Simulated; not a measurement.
**B₂ (singlet): RKS PBE0, RPA-PBE over a scan of the distance B1–B2, cc-pVDZ**

How well do these functionals follow the top wave-function level for B₂ (singlet) over a scan of the distance B1–B2?

Method: cc-pVDZ, all electrons in the functionals, frozen cores in the correlation of double hybrids and RPA; program: unnamed code, Gaussian basis.

To be run: RKS PBE0, RPA-PBE, at 1.315 Å; 1.507 Å; 1.641 Å; 1.792 Å; 1.981 Å; 2.265 Å; 2.684 Å; 3.031 Å; 3.555 Å; 4.336 Å; 5.481 Å.

29 further runs of the same task are left out: 6 for a known fault of the program, 19 that didn't finish, 4 set aside as unsound or not needed.

## Step 1: The geometry

The geometry derives from a PBE0/def2-TZVP stationary point (not a proven minimum). One bond is set to the value named and the two fragments are kept rigid.

2 atoms, charge 0, spin multiplicity 1.

Atoms are counted from 1 here; the program's logs count them from 0.

Bond lengths: B1–B2 1.641 Å.

No dispersion term is added.

The geometry shown and the zero of energy belong to the point 1.641 Å. The yardstick, FCI, and other wave-function levels (R restricted, U unrestricted, valence and pair active spaces) come from earlier runs.

## Step 2: RKS PBE0, 1.315 Å

The input, in.yaml:

```yaml
crystal:
  periodic: [false, false, false]
  atoms:
    - {symbol: B, position_ang: [0.000000, 0.000000, 0.000000]}
    - {symbol: B, position_ang: [0.000000, 0.000000, 1.315000]}
basis:
  gaussian: {orbitals: cc-pVDZ}
hamiltonian: {xc: {name: PBE0}}
```

Launch:

```sh
$ dft run in.yaml --threads 1 --pin off --events-out ev --progress --plain --max-ram 2393MiB
```

Standard output:

```text
Functional definition: PBE0
  name "PBE0"
  cite "Adamo & Barone, J. Chem. Phys. 110, 6158 (1999) doi:10.1063/1.478522"
  cite "Perdew, Burke & Ernzerhof, Phys. Rev. Lett. 77, 3865 (1996) doi:10.1103/PhysRevLett.77.3865"
  parent pbe
  parameter a = 0.25
  parameter kappa = 0.804
  parameter beta = 0.06672455060314922
  exchange = (1 - a)*pbe_x(kappa = kappa, mu = beta*pi^2/3) + a*exact_x
  correlation = pbe_c(beta = beta)
308 factors; their error is unknown
mean field evaluation 1: about -1338.9467 eV, gradient 1.0e1 eV
mean field evaluation 2: about -1339.2752 eV, gradient 5.4e0 eV
mean field evaluation 4: about -1339.4090 eV, gradient 2.2e-2 eV
mean field evaluation 8: about -1339.3854 eV, gradient 4.1e-3 eV
mean field -1339.38535041 eV, -49.2215037597 hartree, gradient 4.0e-6 eV, S^2 0.000000; 0 other end points of the search recorded, 0 dependent functions left out
reference -1339.38536731 eV, -49.2215043808 hartree; 5, 5 occupied and 23, 23 virtual orbitals, 308 factors
Total energy: -1339.38536731 eV, -49.2215043808 hartree
```

Run time: 0.21 s. Hardware: 1 thread of AMD EPYC 7B13, shared host.

## Step 3: RKS PBE0, 1.507 Å

The input, in.yaml:

```yaml
crystal:
  periodic: [false, false, false]
  atoms:
    - {symbol: B, position_ang: [0.000000, 0.000000, 0.000000]}
    - {symbol: B, position_ang: [0.000000, 0.000000, 1.507000]}
basis:
  gaussian: {orbitals: cc-pVDZ}
hamiltonian: {xc: {name: PBE0}}
```

Same command.

Standard output:

```text
Functional definition: PBE0
  name "PBE0"
  cite "Adamo & Barone, J. Chem. Phys. 110, 6158 (1999) doi:10.1063/1.478522"
  cite "Perdew, Burke & Ernzerhof, Phys. Rev. Lett. 77, 3865 (1996) doi:10.1103/PhysRevLett.77.3865"
  parent pbe
  parameter a = 0.25
  parameter kappa = 0.804
  parameter beta = 0.06672455060314922
  exchange = (1 - a)*pbe_x(kappa = kappa, mu = beta*pi^2/3) + a*exact_x
  correlation = pbe_c(beta = beta)
308 factors; their error is unknown
mean field evaluation 1: about -1340.8807 eV, gradient 7.8e0 eV
mean field evaluation 2: about -1341.0752 eV, gradient 4.0e0 eV
mean field evaluation 4: about -1341.1515 eV, gradient 1.8e-2 eV
mean field evaluation 8: about -1341.1248 eV, gradient 3.3e-3 eV
mean field evaluation 16: about -1340.3591 eV, gradient 5.6e0 eV
mean field -1341.12481616 eV, -49.2854279469 hartree, gradient 4.6e-6 eV, S^2 0.000000; 1 other end points of the search recorded, 0 dependent functions left out
reference -1341.12483383 eV, -49.2854285963 hartree; 5, 5 occupied and 23, 23 virtual orbitals, 308 factors
Total energy: -1341.12483383 eV, -49.2854285963 hartree
```

Run time: 0.21 s. Hardware: 1 thread of AMD EPYC 7B13, shared host.

## Step 4: RKS PBE0, 1.641 Å

The input, in.yaml:

```yaml
crystal:
  periodic: [false, false, false]
  atoms:
    - {symbol: B, position_ang: [0.000000, 0.000000, 0.000000]}
    - {symbol: B, position_ang: [0.000000, 0.000000, 1.640578]}
basis:
  gaussian: {orbitals: cc-pVDZ}
hamiltonian: {xc: {name: PBE0}}
```

Same command.

Standard output:

```text
Functional definition: PBE0
  name "PBE0"
  cite "Adamo & Barone, J. Chem. Phys. 110, 6158 (1999) doi:10.1063/1.478522"
  cite "Perdew, Burke & Ernzerhof, Phys. Rev. Lett. 77, 3865 (1996) doi:10.1103/PhysRevLett.77.3865"
  parent pbe
  parameter a = 0.25
  parameter kappa = 0.804
  parameter beta = 0.06672455060314922
  exchange = (1 - a)*pbe_x(kappa = kappa, mu = beta*pi^2/3) + a*exact_x
  correlation = pbe_c(beta = beta)
308 factors; their error is unknown
mean field evaluation 1: about -1341.2283 eV, gradient 6.4e0 eV
mean field evaluation 2: about -1341.3626 eV, gradient 3.3e0 eV
mean field evaluation 4: about -1341.4149 eV, gradient 1.6e-2 eV
mean field evaluation 8: about -1341.3893 eV, gradient 4.0e-4 eV
mean field evaluation 16: about -1341.3893 eV, gradient 1.3e-4 eV
mean field -1341.38929675 eV, -49.2951474293 hartree, gradient 4.2e-6 eV, S^2 0.000000; 1 other end points of the search recorded, 0 dependent functions left out
reference -1341.38931472 eV, -49.2951480898 hartree; 5, 5 occupied and 23, 23 virtual orbitals, 308 factors
Total energy: -1341.38931472 eV, -49.2951480898 hartree
```

Run time: 0.33 s. Hardware: 1 thread of AMD EPYC 7B13, shared host.

## Step 5: RKS PBE0, 1.792 Å

The input, in.yaml:

```yaml
crystal:
  periodic: [false, false, false]
  atoms:
    - {symbol: B, position_ang: [0.000000, 0.000000, 0.000000]}
    - {symbol: B, position_ang: [0.000000, 0.000000, 1.792000]}
basis:
  gaussian: {orbitals: cc-pVDZ}
hamiltonian: {xc: {name: PBE0}}
```

The command is unchanged.

Standard output:

```text
Functional definition: PBE0
  name "PBE0"
  cite "Adamo & Barone, J. Chem. Phys. 110, 6158 (1999) doi:10.1063/1.478522"
  cite "Perdew, Burke & Ernzerhof, Phys. Rev. Lett. 77, 3865 (1996) doi:10.1103/PhysRevLett.77.3865"
  parent pbe
  parameter a = 0.25
  parameter kappa = 0.804
  parameter beta = 0.06672455060314922
  exchange = (1 - a)*pbe_x(kappa = kappa, mu = beta*pi^2/3) + a*exact_x
  correlation = pbe_c(beta = beta)
308 factors; their error is unknown
mean field evaluation 1: about -1341.1476 eV, gradient 5.1e0 eV
mean field evaluation 2: about -1341.2379 eV, gradient 2.7e0 eV
mean field evaluation 4: about -1341.2736 eV, gradient 1.4e-2 eV
mean field evaluation 8: about -1341.2478 eV, gradient 4.5e-3 eV
mean field evaluation 16: about -1341.2478 eV, gradient 4.6e-6 eV
mean field evaluation 32: about -1341.2629 eV, gradient 4.3e-6 eV
mean field -1341.26287173 eV, -49.2905013955 hartree, gradient 4.3e-6 eV, S^2 0.000000; 4 other end points of the search recorded, 0 dependent functions left out
reference -1341.26288947 eV, -49.2905020472 hartree; 5, 5 occupied and 23, 23 virtual orbitals, 308 factors
Total energy: -1341.26288947 eV, -49.2905020472 hartree
```

It took 0.66 s on 1 thread of AMD EPYC 7B13, shared host.

From 1.641 Å: +12.2 kJ/mol.

## Step 6: RKS PBE0, 1.981 Å

The input, in.yaml:

```yaml
crystal:
  periodic: [false, false, false]
  atoms:
    - {symbol: B, position_ang: [0.000000, 0.000000, 0.000000]}
    - {symbol: B, position_ang: [0.000000, 0.000000, 1.981000]}
basis:
  gaussian: {orbitals: cc-pVDZ}
hamiltonian: {xc: {name: PBE0}}
```

Same command.

Standard output:

```text
Functional definition: PBE0
  name "PBE0"
  cite "Adamo & Barone, J. Chem. Phys. 110, 6158 (1999) doi:10.1063/1.478522"
  cite "Perdew, Burke & Ernzerhof, Phys. Rev. Lett. 77, 3865 (1996) doi:10.1103/PhysRevLett.77.3865"
  parent pbe
  parameter a = 0.25
  parameter kappa = 0.804
  parameter beta = 0.06672455060314922
  exchange = (1 - a)*pbe_x(kappa = kappa, mu = beta*pi^2/3) + a*exact_x
  correlation = pbe_c(beta = beta)
308 factors; their error is unknown
mean field evaluation 1: about -1340.9952 eV, gradient 5.5e0 eV
mean field evaluation 2: about -1341.1267 eV, gradient 9.4e-1 eV
mean field evaluation 4: about -1341.1003 eV, gradient 2.0e-1 eV
mean field evaluation 8: about -1341.1004 eV, gradient 1.5e-4 eV
mean field evaluation 16: about -1341.1004 eV, gradient 5.0e-6 eV
mean field evaluation 32: about -1341.1030 eV, gradient 1.9e-6 eV
mean field -1341.10296945 eV, -49.2846250952 hartree, gradient 6.9e-6 eV, S^2 0.000000; 5 other end points of the search recorded, 0 dependent functions left out
reference -1341.10298730 eV, -49.2846257509 hartree; 5, 5 occupied and 23, 23 virtual orbitals, 308 factors
Total energy: -1341.10298730 eV, -49.2846257509 hartree
```

Wall time 0.66 s (1 thread of AMD EPYC 7B13, shared host).

From 1.641 Å: +27.6 kJ/mol.

## Step 7: RKS PBE0, 2.265 Å

The input, in.yaml:

```yaml
crystal:
  periodic: [false, false, false]
  atoms:
    - {symbol: B, position_ang: [0.000000, 0.000000, 0.000000]}
    - {symbol: B, position_ang: [0.000000, 0.000000, 2.265000]}
basis:
  gaussian: {orbitals: cc-pVDZ}
hamiltonian: {xc: {name: PBE0}}
```

Launched as before.

Standard output:

```text
Functional definition: PBE0
  name "PBE0"
  cite "Adamo & Barone, J. Chem. Phys. 110, 6158 (1999) doi:10.1063/1.478522"
  cite "Perdew, Burke & Ernzerhof, Phys. Rev. Lett. 77, 3865 (1996) doi:10.1103/PhysRevLett.77.3865"
  parent pbe
  parameter a = 0.25
  parameter kappa = 0.804
  parameter beta = 0.06672455060314922
  exchange = (1 - a)*pbe_x(kappa = kappa, mu = beta*pi^2/3) + a*exact_x
  correlation = pbe_c(beta = beta)
308 factors; their error is unknown
mean field evaluation 1: about -1340.8455 eV, gradient 4.4e0 eV
mean field evaluation 2: about -1340.9335 eV, gradient 7.4e-1 eV
mean field evaluation 4: about -1340.9075 eV, gradient 1.9e-1 eV
mean field evaluation 8: about -1340.9077 eV, gradient 2.2e-4 eV
mean field evaluation 16: about -1340.9077 eV, gradient 8.2e-6 eV
mean field -1340.90765637 eV, -49.2774474719 hartree, gradient 7.3e-6 eV, S^2 0.000000; 1 other end points of the search recorded, 0 dependent functions left out
reference -1340.90767516 eV, -49.2774481622 hartree; 5, 5 occupied and 23, 23 virtual orbitals, 308 factors
Total energy: -1340.90767516 eV, -49.2774481622 hartree
```

Wall time 0.21 s (1 thread of AMD EPYC 7B13, shared host).

From 1.641 Å: +46.5 kJ/mol.

## Step 8: RKS PBE0, 2.684 Å

The input, in.yaml:

```yaml
crystal:
  periodic: [false, false, false]
  atoms:
    - {symbol: B, position_ang: [0.000000, 0.000000, 0.000000]}
    - {symbol: B, position_ang: [0.000000, 0.000000, 2.684000]}
basis:
  gaussian: {orbitals: cc-pVDZ}
hamiltonian: {xc: {name: PBE0}}
```

Launched as before.

Standard output:

```text
Functional definition: PBE0
  name "PBE0"
  cite "Adamo & Barone, J. Chem. Phys. 110, 6158 (1999) doi:10.1063/1.478522"
  cite "Perdew, Burke & Ernzerhof, Phys. Rev. Lett. 77, 3865 (1996) doi:10.1103/PhysRevLett.77.3865"
  parent pbe
  parameter a = 0.25
  parameter kappa = 0.804
  parameter beta = 0.06672455060314922
  exchange = (1 - a)*pbe_x(kappa = kappa, mu = beta*pi^2/3) + a*exact_x
  correlation = pbe_c(beta = beta)
308 factors; their error is unknown
mean field evaluation 1: about -1340.3205 eV, gradient 3.2e0 eV
mean field evaluation 2: about -1340.3687 eV, gradient 5.6e-1 eV
mean field evaluation 4: about -1340.3467 eV, gradient 1.4e-1 eV
mean field evaluation 8: about -1340.3468 eV, gradient 1.7e-4 eV
mean field evaluation 16: about -1340.3468 eV, gradient 3.8e-6 eV
mean field -1340.34681486 eV, -49.2568369264 hartree, gradient 3.8e-6 eV, S^2 0.000000; 1 other end points of the search recorded, 0 dependent functions left out
reference -1340.34683399 eV, -49.2568376294 hartree; 5, 5 occupied and 23, 23 virtual orbitals, 308 factors
Total energy: -1340.34683399 eV, -49.2568376294 hartree
```

Wall time 0.21 s (1 thread of AMD EPYC 7B13, shared host).

From 1.641 Å: +100.6 kJ/mol.

## Step 9: RKS PBE0, 3.031 Å

The input, in.yaml:

```yaml
crystal:
  periodic: [false, false, false]
  atoms:
    - {symbol: B, position_ang: [0.000000, 0.000000, 0.000000]}
    - {symbol: B, position_ang: [0.000000, 0.000000, 3.031000]}
basis:
  gaussian: {orbitals: cc-pVDZ}
hamiltonian: {xc: {name: PBE0}}
```

Launched as before.

Standard output:

```text
Functional definition: PBE0
  name "PBE0"
  cite "Adamo & Barone, J. Chem. Phys. 110, 6158 (1999) doi:10.1063/1.478522"
  cite "Perdew, Burke & Ernzerhof, Phys. Rev. Lett. 77, 3865 (1996) doi:10.1103/PhysRevLett.77.3865"
  parent pbe
  parameter a = 0.25
  parameter kappa = 0.804
  parameter beta = 0.06672455060314922
  exchange = (1 - a)*pbe_x(kappa = kappa, mu = beta*pi^2/3) + a*exact_x
  correlation = pbe_c(beta = beta)
308 factors; their error is unknown
mean field evaluation 1: about -1339.8331 eV, gradient 2.5e0 eV
mean field evaluation 2: about -1339.8660 eV, gradient 5.1e-1 eV
mean field evaluation 4: about -1339.8447 eV, gradient 1.1e-1 eV
mean field evaluation 8: about -1339.8448 eV, gradient 6.0e-4 eV
mean field evaluation 16: about -1339.8448 eV, gradient 3.6e-6 eV
mean field -1339.84479038 eV, -49.2383878671 hartree, gradient 3.6e-6 eV, S^2 0.000000; 1 other end points of the search recorded, 0 dependent functions left out
reference -1339.84481015 eV, -49.2383885936 hartree; 5, 5 occupied and 23, 23 virtual orbitals, 308 factors
Total energy: -1339.84481015 eV, -49.2383885936 hartree
```

Wall time 0.21 s (1 thread of AMD EPYC 7B13, shared host).

From 1.641 Å: +149.0 kJ/mol.

## Step 10: RKS PBE0, 3.555 Å

The input, in.yaml:

```yaml
crystal:
  periodic: [false, false, false]
  atoms:
    - {symbol: B, position_ang: [0.000000, 0.000000, 0.000000]}
    - {symbol: B, position_ang: [0.000000, 0.000000, 3.555000]}
basis:
  gaussian: {orbitals: cc-pVDZ}
hamiltonian: {xc: {name: PBE0}}
```

Same command.

Standard output:

```text
Functional definition: PBE0
  name "PBE0"
  cite "Adamo & Barone, J. Chem. Phys. 110, 6158 (1999) doi:10.1063/1.478522"
  cite "Perdew, Burke & Ernzerhof, Phys. Rev. Lett. 77, 3865 (1996) doi:10.1103/PhysRevLett.77.3865"
  parent pbe
  parameter a = 0.25
  parameter kappa = 0.804
  parameter beta = 0.06672455060314922
  exchange = (1 - a)*pbe_x(kappa = kappa, mu = beta*pi^2/3) + a*exact_x
  correlation = pbe_c(beta = beta)
308 factors; their error is unknown
mean field evaluation 1: about -1339.1773 eV, gradient 2.0e0 eV
mean field evaluation 2: about -1339.2013 eV, gradient 5.0e-1 eV
mean field evaluation 4: about -1339.1812 eV, gradient 8.8e-2 eV
mean field evaluation 8: about -1339.1812 eV, gradient 1.0e-3 eV
mean field evaluation 16: about -1339.1774 eV, gradient 7.9e-1 eV
mean field -1339.18121247 eV, -49.2140018285 hartree, gradient 1.4e-5 eV, S^2 0.000000; 2 other end points of the search recorded, 0 dependent functions left out
reference -1339.18123350 eV, -49.2140026014 hartree; 5, 5 occupied and 23, 23 virtual orbitals, 308 factors
Total energy: -1339.18123350 eV, -49.2140026014 hartree
```

Wall time 0.21 s (1 thread of AMD EPYC 7B13, shared host).

From 1.641 Å: +213.0 kJ/mol.

## Step 11: RKS PBE0, 4.336 Å

The input, in.yaml:

```yaml
crystal:
  periodic: [false, false, false]
  atoms:
    - {symbol: B, position_ang: [0.000000, 0.000000, 0.000000]}
    - {symbol: B, position_ang: [0.000000, 0.000000, 4.336000]}
basis:
  gaussian: {orbitals: cc-pVDZ}
hamiltonian: {xc: {name: PBE0}}
```

Launched as before.

Standard output:

```text
Functional definition: PBE0
  name "PBE0"
  cite "Adamo & Barone, J. Chem. Phys. 110, 6158 (1999) doi:10.1063/1.478522"
  cite "Perdew, Burke & Ernzerhof, Phys. Rev. Lett. 77, 3865 (1996) doi:10.1103/PhysRevLett.77.3865"
  parent pbe
  parameter a = 0.25
  parameter kappa = 0.804
  parameter beta = 0.06672455060314922
  exchange = (1 - a)*pbe_x(kappa = kappa, mu = beta*pi^2/3) + a*exact_x
  correlation = pbe_c(beta = beta)
308 factors; their error is unknown
mean field evaluation 1: about -1338.4964 eV, gradient 1.8e0 eV
mean field evaluation 2: about -1338.5151 eV, gradient 4.8e-1 eV
mean field evaluation 4: about -1338.4953 eV, gradient 6.9e-2 eV
mean field evaluation 8: about -1338.4954 eV, gradient 1.5e-4 eV
mean field evaluation 16: about -1338.2310 eV, gradient 1.3e0 eV
mean field -1338.49536723 eV, -49.1887974808 hartree, gradient 4.8e-6 eV, S^2 0.000000; 2 other end points of the search recorded, 0 dependent functions left out
reference -1338.49539084 eV, -49.1887983485 hartree; 5, 5 occupied and 23, 23 virtual orbitals, 308 factors
Total energy: -1338.49539084 eV, -49.1887983485 hartree
```

Run time: 0.27 s. Hardware: 1 thread of AMD EPYC 7B13, shared host.

From 1.641 Å: +279.2 kJ/mol.

## Step 12: RKS PBE0, 5.481 Å

The input, in.yaml:

```yaml
crystal:
  periodic: [false, false, false]
  atoms:
    - {symbol: B, position_ang: [0.000000, 0.000000, 0.000000]}
    - {symbol: B, position_ang: [0.000000, 0.000000, 5.481000]}
basis:
  gaussian: {orbitals: cc-pVDZ}
hamiltonian: {xc: {name: PBE0}}
```

Same command.

Standard output (excerpt; [...] marks lines left out):

```text
Functional definition: PBE0
  name "PBE0"
  cite "Adamo & Barone, J. Chem. Phys. 110, 6158 (1999) doi:10.1063/1.478522"
  cite "Perdew, Burke & Ernzerhof, Phys. Rev. Lett. 77, 3865 (1996) doi:10.1103/PhysRevLett.77.3865"
  parent pbe
[...]
308 factors; their error is unknown
[...]
mean field -1337.96755453 eV, -49.1694007221 hartree, gradient 1.4e-6 eV, S^2 0.000000; 10 other end points of the search recorded, 0 dependent functions left out
reference -1337.96758088 eV, -49.1694016903 hartree; 5, 5 occupied and 23, 23 virtual orbitals, 308 factors
Total energy: -1337.96758088 eV, -49.1694016903 hartree
```

Wall time 0.78 s (1 thread of AMD EPYC 7B13, shared host).

From 1.641 Å: +330.1 kJ/mol.

## Step 13: RPA-PBE, 1.315 Å

The input, in.yaml:

```yaml
crystal:
  periodic: [false, false, false]
  atoms:
    - {symbol: B, position_ang: [0.000000, 0.000000, 0.000000]}
    - {symbol: B, position_ang: [0.000000, 0.000000, 1.315000]}
basis:
  gaussian: {orbitals: cc-pVDZ}
magnetization: {spin_polarized: true, initial_magnetization: 0}
hamiltonian: {xc: {name: PBE}}
correlation: {method: rpa, electrons: outside_noble_gas}
```

The command is unchanged.

Standard output (excerpt; [...] marks lines left out):

```text
Functional definition: PBE
  name "PBE"
  cite "Perdew, Burke & Ernzerhof, Phys. Rev. Lett. 77, 3865 (1996) doi:10.1103/PhysRevLett.77.3865"
  parent pbe
[...]
266 factors; integrals over basis functions are off by at most 1.0e-3 eV
[...]
mean field -1340.76427600 eV, -49.2721783402 hartree, gradient 2.0e-6 eV, S^2 1.751472; 21 other end points of the search recorded, 0 dependent functions left out
2 core orbitals not correlated: weight in the atoms' cores, before any rotation towards them, 1.000 or more for the frozen orbitals, at most 0.000 for the correlated occupied ones
reference -1335.17370993 eV, -49.0667288268 hartree; 3, 3 occupied and 23, 23 virtual orbitals, 266 factors
Total energy: -1340.48126021 eV, -49.2617777018 hartree
```

It took 3.7 s on 1 thread of AMD EPYC 7B13, shared host.

From the report: ⟨S²⟩ of the determinant 1.751 (pure singlet: 0.00). The determinant is far from a pure spin state, so its energy mixes those of several spin states (harmless only where they are near-degenerate, as at dissociation).

## Step 14: RPA-PBE, 1.507 Å

Edit in.yaml of step 13 so:

```diff
@@ -4,3 +4,3 @@
     - {symbol: B, position_ang: [0.000000, 0.000000, 0.000000]}
-    - {symbol: B, position_ang: [0.000000, 0.000000, 1.315000]}
+    - {symbol: B, position_ang: [0.000000, 0.000000, 1.507000]}
 basis:
```

Same command.

Standard output (excerpt; [...] marks lines left out):

```text
Functional definition: PBE
  name "PBE"
  cite "Perdew, Burke & Ernzerhof, Phys. Rev. Lett. 77, 3865 (1996) doi:10.1103/PhysRevLett.77.3865"
  parent pbe
[...]
266 factors; integrals over basis functions are off by at most 1.3e-3 eV
[...]
mean field -1342.22276479 eV, -49.3257768147 hartree, gradient 1.9e-6 eV, S^2 1.578635; 15 other end points of the search recorded, 0 dependent functions left out
2 core orbitals not correlated: weight in the atoms' cores, before any rotation towards them, 1.000 or more for the frozen orbitals, at most 0.000 for the correlated occupied ones
reference -1336.18523508 eV, -49.1039016902 hartree; 3, 3 occupied and 23, 23 virtual orbitals, 266 factors
Total energy: -1342.16424611 eV, -49.3236262928 hartree
```

It took 2.5 s on 1 thread of AMD EPYC 7B13, shared host.

From the report: ⟨S²⟩ of the determinant 1.579 (pure singlet: 0.00). The determinant is far from a pure spin state, so its energy mixes those of several spin states (harmless only where they are near-degenerate, as at dissociation).

## Step 15: RPA-PBE, 1.641 Å

Edit in.yaml of step 14 so:

```diff
@@ -4,3 +4,3 @@
     - {symbol: B, position_ang: [0.000000, 0.000000, 0.000000]}
-    - {symbol: B, position_ang: [0.000000, 0.000000, 1.507000]}
+    - {symbol: B, position_ang: [0.000000, 0.000000, 1.640578]}
 basis:
```

The command is unchanged.

Standard output (excerpt; [...] marks lines left out):

```text
Functional definition: PBE
  name "PBE"
  cite "Perdew, Burke & Ernzerhof, Phys. Rev. Lett. 77, 3865 (1996) doi:10.1103/PhysRevLett.77.3865"
  parent pbe
[...]
266 factors; integrals over basis functions are off by at most 1.4e-3 eV
[...]
mean field -1342.34577463 eV, -49.3302973429 hartree, gradient 1.6e-6 eV, S^2 1.416650; 20 other end points of the search recorded, 0 dependent functions left out
2 core orbitals not correlated: weight in the atoms' cores, before any rotation towards them, 1.000 or more for the frozen orbitals, at most 0.000 for the correlated occupied ones
reference -1335.90845135 eV, -49.0937300759 hartree; 3, 3 occupied and 23, 23 virtual orbitals, 266 factors
Total energy: -1342.45330348 eV, -49.3342489553 hartree
```

It took 3.3 s on 1 thread of AMD EPYC 7B13, shared host.

From the report: ⟨S²⟩ of the determinant 1.417 (pure singlet: 0.00). The determinant is far from a pure spin state, so its energy mixes those of several spin states (harmless only where they are near-degenerate, as at dissociation).

(Continued in part 2 of 2.)
